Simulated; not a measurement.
# BHO (singlet): one geometry, many settings at distance O2–H3 = 0.952 Å

What do other methods and options give for BHO (singlet) at this geometry, and how long do they take?

The runs use an electronic-structure code, Gaussian basis; the settings change from run to run.

26 further runs of the same task are left out: 2 for a mislabelled method, 20 that didn't finish, 4 set aside as unsound or not needed.

### 1 The system

The geometry derives from a PBE0/def2-TZVP stationary point (not a proven minimum). One bond is set to the value named and the two fragments are kept rigid.

3 atoms, charge 0, spin multiplicity 1.

Atoms are counted from 1 here; the program's logs count them from 0.

Bond lengths: B1–O2 1.272 Å, O2–H3 0.952 Å. Angles: B1–O2–H3 180.0°.

### 2 CISD/aug-cc-pVDZ

File in.yaml:

```yaml
crystal:
  periodic: [false, false, false]
  atoms:
    - {symbol: B, position_ang: [0.000000, 0.000000, 1.165459]}
    - {symbol: O, position_ang: [0.000000, 0.000000, -0.106612]}
    - {symbol: H, position_ang: [0.000000, 0.000000, -1.058847]}
basis:
  gaussian: {orbitals: aug-cc-pVDZ}
correlation: {active_space: {ras: {orbitals: [5, 0, 48], electrons: 10, max_holes: 2, max_particles: 2}, fixed_orbitals: true}}
output: {forces: true}
```

Command:

```bash
> dft run in.yaml --threads 1 --pin off --events-out ev --progress --plain --max-ram 2393MiB
```

Output:

```text
Functional definition: HF
  name "HF"
  cite "Fock, Z. Phys. 61, 126 (1930) doi:10.1007/BF01340294"
  parent pbe
  exchange = exact_x
  correlation = 0
532 factors; integrals over basis functions are off by at most 7.9e-4 eV
mean field evaluation 1: about -2722.0318 eV, gradient 3.3e1 eV
mean field evaluation 2: about -2722.0329 eV, gradient 3.3e1 eV
mean field evaluation 4: about -2724.0241 eV, gradient 2.2e0 eV
mean field evaluation 8: about -2724.0461 eV, gradient 1.2e-4 eV
mean field -2724.04609972 eV, -100.1068477398 hartree, gradient 8.2e-7 eV, S^2 0.000000; 0 other end points of the search recorded, 0 dependent functions left out
reference -2724.04609972 eV, -100.1068477398 hartree; 7, 7 occupied and 48, 48 virtual orbitals, 532 factors
state -2731.15060804 eV, -100.3679336053 hartree
the calculation of the forces begins
Total energy: -2731.15060804 eV, -100.3679336053 hartree
Atom 0 at     0.000000     0.000000     1.165459 Å, force     0.000000    -0.000000     1.003441 eV/Å
Atom 1 at     0.000000     0.000000    -0.106612 Å, force     0.000000    -0.000000    -1.095289 eV/Å
Atom 2 at     0.000000     0.000000    -1.058847 Å, force    -0.000000     0.000000     0.091849 eV/Å
Dipole moment:    -0.000000    -0.000000    -0.791249 e Å
```

Wall time 2.8 s (1 thread of Intel Xeon Platinum 8488C, shared host); peak memory 0.3 GiB.

From the report: 21,971 determinants.

### 3 MP2 on RHF/6-31G

File in.yaml:

```yaml
crystal:
  periodic: [false, false, false]
  atoms:
    - {symbol: B, position_ang: [0.000000, 0.000000, 1.165459]}
    - {symbol: O, position_ang: [0.000000, 0.000000, -0.106612]}
    - {symbol: H, position_ang: [0.000000, 0.000000, -1.058847]}
basis:
  gaussian: {orbitals: 6-31G}
magnetization: {spin_polarized: false}
correlation: {method: mp2, electrons: all}
accuracy: high
```

Launched as before.

Output:

```text
Functional definition: HF
  name "HF"
  cite "Fock, Z. Phys. 61, 126 (1930) doi:10.1007/BF01340294"
  parent pbe
  exchange = exact_x
  correlation = 0
409 factors; integrals over basis functions are off by at most 3.7e-9 eV
mean field evaluation 1: about -2721.3504 eV, gradient 2.6e1 eV
mean field evaluation 2: about -2721.3524 eV, gradient 2.6e1 eV
mean field evaluation 4: about -2722.5947 eV, gradient 1.5e0 eV
mean field evaluation 8: about -2722.6055 eV, gradient 4.5e-4 eV
mean field -2722.60550365 eV, -100.0539068107 hartree, gradient 1.6e-8 eV, S^2 0.000000; 0 other end points of the search recorded, 0 dependent functions left out
reference -2722.60550365 eV, -100.0539068107 hartree; 7, 7 occupied and 13, 13 virtual orbitals, 409 factors
second order -4.49520631 eV of doubles, -0.00000000 eV of singles
Total energy: -2727.10070996 eV, -100.2191025957 hartree
```

Wall time 0.12 s (1 thread of Intel Xeon Platinum 8488C, shared host).

### 4 BCCD(T) on UHF/STO-3G

Changes to in.yaml since step 3:

```diff
@@ -7,5 +7,4 @@
 basis:
-  gaussian: {orbitals: 6-31G}
-magnetization: {spin_polarized: false}
-correlation: {method: mp2, electrons: all}
-accuracy: high
+  gaussian: {orbitals: STO-3G}
+magnetization: {spin_polarized: true, initial_magnetization: 0}
+correlation: {method: bccd_t, electrons: all}
```

Launched as before.

Output:

```text
Functional definition: HF
  name "HF"
  cite "Fock, Z. Phys. 61, 126 (1930) doi:10.1007/BF01340294"
  parent pbe
  exchange = exact_x
  correlation = 0
145 factors; integrals over basis functions are off by at most 8.2e-5 eV
mean field evaluation 1: about -2685.5134 eV, gradient 8.2e0 eV
mean field evaluation 2: about -2685.5457 eV, gradient 8.2e0 eV
mean field evaluation 4: about -2685.9800 eV, gradient 6.2e-1 eV
mean field evaluation 8: about -2685.9835 eV, gradient 9.9e-7 eV
mean field evaluation 16: about -2684.5059 eV, gradient 6.1e0 eV
mean field -2685.98346126 eV, -98.7080715765 hartree, gradient 3.4e-7 eV, S^2 0.000000; 2 other end points of the search recorded, 0 dependent functions left out
reference -2685.98346126 eV, -98.7080715765 hartree; 7, 7 occupied and 4, 4 virtual orbitals, 145 factors
second order -2.15748867 eV of doubles, -0.00000000 eV of singles
cycle   1  -2.31871394 eV  change   -1.6e-1 eV  update   9.5e-2
cycle   2  -2.55681967 eV  change   -2.4e-1 eV  update   3.7e-2
cycle   3  -2.64247365 eV  change   -8.6e-2 eV  update   1.9e-2
cycle   4  -2.64341394 eV  change   -9.4e-4 eV  update   3.8e-3
cycle   5  -2.64436853 eV  change   -9.5e-4 eV  update   1.2e-3
cycle   6  -2.64380323 eV  change    5.7e-4 eV  update   5.3e-4
cycle   7  -2.64359177 eV  change    2.1e-4 eV  update   1.3e-4
cycle   8  -2.64365607 eV  change   -6.4e-5 eV  update   3.3e-5
cycle   9  -2.64364134 eV  change    1.5e-5 eV  update   8.5e-6
perturbative correction -0.20738246 eV, -0.0076211647 hartree
Total energy: -2688.83448506 eV, -98.8128447685 hartree
```

Run time: 0.24 s. Hardware: 1 thread of Intel Xeon Platinum 8488C, shared host.

From the report: ⟨S²⟩ of the determinant 0.000 (pure singlet: 0.00); correlation -2.8510 eV; largest double amplitude 0.13.

### 5 CCSDT(Q) on RHF/6-31++G**

Changes to in.yaml since step 4:

```diff
@@ -7,4 +7,4 @@
 basis:
-  gaussian: {orbitals: STO-3G}
-magnetization: {spin_polarized: true, initial_magnetization: 0}
-correlation: {method: bccd_t, electrons: all}
+  gaussian: {orbitals: "6-31++G**"}
+magnetization: {spin_polarized: false}
+correlation: {method: ccsdt_q, electrons: outside_noble_gas}
```

The command is unchanged.

Output:

```text
Functional definition: HF
  name "HF"
  cite "Fock, Z. Phys. 61, 126 (1930) doi:10.1007/BF01340294"
  parent pbe
  exchange = exact_x
  correlation = 0
663 factors; integrals over basis functions are off by at most 2.1e-7 eV
mean field evaluation 1: about -2721.8869 eV, gradient 3.3e1 eV
mean field evaluation 2: about -2721.8899 eV, gradient 3.3e1 eV
mean field evaluation 4: about -2723.8945 eV, gradient 2.2e0 eV
mean field evaluation 8: about -2723.9168 eV, gradient 1.3e-4 eV
mean field evaluation 16: about -2723.9156 eV, gradient 4.1e-1 eV
mean field -2723.91677757 eV, -100.1020952386 hartree, gradient 1.9e-6 eV, S^2 0.000000; 0 other end points of the search recorded, 0 dependent functions left out
2 core orbitals not correlated: weight in the atoms' cores, before any rotation towards them, 1.000 or more for the frozen orbitals, at most 0.000 for the correlated occupied ones
reference -2723.91677757 eV, -100.1020952386 hartree; 5, 5 occupied and 37, 37 virtual orbitals, 663 factors
second order -6.76823148 eV of doubles, -0.00000000 eV of singles
cycle   1  -6.91502623 eV  change   -1.5e-1 eV  update   9.0e-2
cycle   2  -7.24303491 eV  change   -3.3e-1 eV  update   4.6e-2
cycle   3  -7.47659236 eV  change   -2.3e-1 eV  update   2.4e-2
cycle   4  -7.45124749 eV  change    2.5e-2 eV  update   6.0e-3
cycle   5  -7.44109070 eV  change    1.0e-2 eV  update   2.9e-3
cycle   6  -7.44497715 eV  change   -3.9e-3 eV  update   1.1e-3
cycle   7  -7.44501292 eV  change   -3.6e-5 eV  update   5.1e-4
cycle   8  -7.44457800 eV  change    4.3e-4 eV  update   2.1e-4
cycle   9  -7.44464846 eV  change   -7.0e-5 eV  update   9.7e-5
cycle  10  -7.44474918 eV  change   -1.0e-4 eV  update   3.3e-5
cycle  11  -7.44470587 eV  change    4.3e-5 eV  update   1.2e-5
cycle  12  -7.44471939 eV  change   -1.4e-5 eV  update   4.4e-6
cycle  13  -7.44471735 eV  change    2.0e-6 eV  update   1.6e-6
cycle  14  -7.44471666 eV  change    6.9e-7 eV  update   5.9e-7
perturbative correction -0.01990816 eV, -0.0007316115 hartree
Total energy: -2731.38140239 eV, -100.3764151411 hartree
```

Run time: 3.5 s. Hardware: 1 thread of Intel Xeon Platinum 8488C, shared host.

From the report: correlation -7.4646 eV; T1 0.018; largest double amplitude 0.10.

### 6 CCSDT(Q)/6-31G

Changes to in.yaml since step 5:

```diff
@@ -7,4 +7,6 @@
 basis:
-  gaussian: {orbitals: "6-31++G**"}
+  gaussian: {orbitals: 6-31G}
 magnetization: {spin_polarized: false}
-correlation: {method: ccsdt_q, electrons: outside_noble_gas}
+hamiltonian: {xc: {name: PBE}}
+correlation: {method: ccsdt_q, electrons: all}
+output: {forces: true}
```

Launched as before.

Output:

```text
Functional definition: PBE
  name "PBE"
  cite "Perdew, Burke & Ernzerhof, Phys. Rev. Lett. 77, 3865 (1996) doi:10.1103/PhysRevLett.77.3865"
  parent pbe
  parameter kappa = 0.804
  parameter beta = 0.06672455060314922
  exchange = pbe_x(kappa = kappa, mu = beta*pi^2/3)
  correlation = pbe_c(beta = beta)
386 factors; integrals over basis functions are off by at most 1.1e-7 eV
mean field evaluation 1: about -2730.4560 eV, gradient 4.5e1 eV
mean field evaluation 2: about -2730.4447 eV, gradient 4.5e1 eV
mean field evaluation 4: about -2733.2697 eV, gradient 1.3e1 eV
mean field evaluation 8: about -2733.8725 eV, gradient 3.9e-1 eV
mean field evaluation 16: about -2733.8729 eV, gradient 8.4e-7 eV
mean field -2733.87289868 eV, -100.4679759408 hartree, gradient 5.8e-7 eV, S^2 0.000000; 0 other end points of the search recorded, 0 dependent functions left out
reference -2722.17934886 eV, -100.0382459111 hartree; 7, 7 occupied and 13, 13 virtual orbitals, 386 factors
second order -4.91083075 eV of doubles, -0.33041436 eV of singles
cycle   1  -4.94052683 eV  change    2.9e-1 eV  update   1.0e-1
cycle   2  -5.26276692 eV  change   -3.2e-1 eV  update   6.1e-2
cycle   3  -5.45821636 eV  change   -2.0e-1 eV  update   1.9e-2
cycle   4  -5.44091782 eV  change    1.7e-2 eV  update   4.3e-3
cycle   5  -5.43654113 eV  change    4.4e-3 eV  update   1.7e-3
cycle   6  -5.43710272 eV  change   -5.6e-4 eV  update   5.0e-4
cycle   7  -5.43708337 eV  change    1.9e-5 eV  update   1.6e-4
cycle   8  -5.43696991 eV  change    1.1e-4 eV  update   6.3e-5
cycle   9  -5.43696181 eV  change    8.1e-6 eV  update   2.2e-5
cycle  10  -5.43697549 eV  change   -1.4e-5 eV  update   8.9e-6
cycle  11  -5.43697310 eV  change    2.4e-6 eV  update   4.1e-6
cycle  12  -5.43697730 eV  change   -4.2e-6 eV  update   1.8e-6
cycle  13  -5.43697687 eV  change    4.3e-7 eV  update   5.3e-7
perturbative correction -0.02149796 eV, -0.0007900355 hartree
the calculation of the forces begins
Total energy: -2727.63782369 eV, -100.2388411612 hartree
Atom 0 at     0.000000     0.000000     1.165459 Å, force    -0.000000     0.000000     2.687750 eV/Å
Atom 1 at     0.000000     0.000000    -0.106612 Å, force    -0.000000     0.000000    -2.250412 eV/Å
Atom 2 at     0.000000     0.000000    -1.058847 Å, force    -0.000000     0.000000    -0.437338 eV/Å
Dipole moment:    -0.000000    -0.000000    -0.758950 e Å
```

Run time: 9.5 s. Hardware: 1 thread of Intel Xeon Platinum 8488C, shared host; peak memory 0.27 GiB.

From the report: correlation -5.4585 eV; T1 0.015; largest double amplitude 0.13. The orbitals are Kohn-Sham ones, so correlation energy and T1 don't compare with those on Hartree-Fock orbitals.

### 7 The runs in one table

```
                           level         correlated  functions  energy (eV)    time
                CISD/aug-cc-pVDZ            valence         55   -2731.1506   2.8 s
                MP2 on RHF/6-31G                all         20   -2727.1007  0.12 s
           BCCD(T) on UHF/STO-3G                all         11   -2688.8345  0.24 s
       CCSDT(Q) on RHF/6-31++G**  outside noble gas         44   -2731.3814   3.5 s
CCSDT(Q)/6-31G (on PBE orbitals)                all         20   -2727.6378   9.5 s
```

### 8 Summary of results

| quantity | value |
| --- | --- |
| runs | 5 |
| quickest | MP2 on RHF/6-31G, 0.12 s |
| slowest | CCSDT(Q)/6-31G (on PBE orbitals), 9.5 s |

In words: Total energies in different bases, with other cores or another treatment of relativity can't be set against each other. CCSDT(Q)/6-31G (on PBE orbitals) took 79 times as long as MP2 on RHF/6-31G; the jobs differ in more than the method.
